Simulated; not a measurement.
# Computed properties of SnS

SnS:
```yaml
crystal:
  lattice:
    - [10.98688, 0.00000, 0.00000]
    - [0.00000, 3.95239, 0.00000]
    - [0.00000, 0.00000, 4.18742]
  atoms:
    - { symbol: Sn, position: [0.61796, 0.25000, 0.39017] }
    - { symbol: Sn, position: [0.38204, 0.75000, 0.60983] }
    - { symbol: Sn, position: [0.88204, 0.75000, 0.89017] }
    - { symbol: Sn, position: [0.11796, 0.25000, 0.10983] }
    - { symbol: S, position: [0.35385, 0.25000, 0.02627] }
    - { symbol: S, position: [0.64615, 0.75000, 0.97373] }
    - { symbol: S, position: [0.14615, 0.75000, 0.52627] }
    - { symbol: S, position: [0.85385, 0.25000, 0.47373] }
```

Space group Pnma (No. 62); conventional cell a = 10.9869 Å, b = 3.9524 Å, c = 4.1874 Å, α = β = γ = 90.00°.

Method: plane-wave PAW LDA. Structure relaxed to zero pressure with the same functional. Other levels are named where they apply.

Cell and energy:

* **Volume per atom**: 22.73 Å³
* **Density**: 5.51 g/cm³
* **Formation energy from the elements (no fitted shifts)**: -501 meV/atom

Electronic structure:

Band gap: 0.51 eV (indirect)
Valence-band maximum: on the Γ–Z line, 86 % of the way from Γ (k = 0.000, 0.000, 0.432 in fractions of the reciprocal vectors)
Conduction-band minimum: off the standard path, at k = (-0.026, 0.312, 0.000) in fractions of the reciprocal vectors
Smallest direct gap on the standard path: 0.62 eV
Electron effective mass: 0.072, 0.17, 3.1 mₑ (principal values)
Hole effective mass: 0.13, 0.13, 1.6 mₑ (principal values)

Mechanics:

Bulk modulus (Birch–Murnaghan fit): 42.4 GPa
Pressure derivative B′: 6.8
Elastic constants (relaxed ions, GPa): C11 = 79.4, C22 = 97.5, C33 = 52.1, C12 = 23.5, C13 = 28.0, C23 = 42.4, C44 = 49.6, C55 = 26.8, C66 = 27.5
Mechanical stability: stable (all eigenvalues of C positive)
Hill bulk and shear moduli: 44.8 and 26.8 GPa
Young's modulus: 67.1 GPa
Poisson's ratio: 0.25
Debye temperature from the elastic constants: 258 K

Phonons:

Highest zone-centre frequency (without LO–TO term): 276 cm⁻¹
Zone-centre stability: no imaginary mode at Γ

Measured values beside these (the calculation is for a static lattice, so differences also hold thermal and zero-point effects unless the basis says static lattice):

| quantity | measured | LDA | basis and source |
|---|---|---|---|
| gap (eV) | 1.08 | 0.51 (no spin–orbit coupling) | compiled measured gap; kind and temperature not stated; temperature not stated; as given in Manish Kothakonda, Aaron D. Kaplan, Eric B. Isaacs et al., ACS Materials Au (2022), arXiv:2208.02841 |

Symmetry was held in the LDA relaxation. A crystal of weakly bound layers computed without a dispersion correction: the cell and the soft elastic constants depend strongly on that. The references are the lowest solids computed at this level, not always the standard phases. Spin–orbit coupling is left out wherever it is not named.

Potentials: the earlier of the program's two PAW sets. The files were generated under PBE; for other functionals the program regenerates the frozen cores, and for LDA and PBEsol the local potential too.
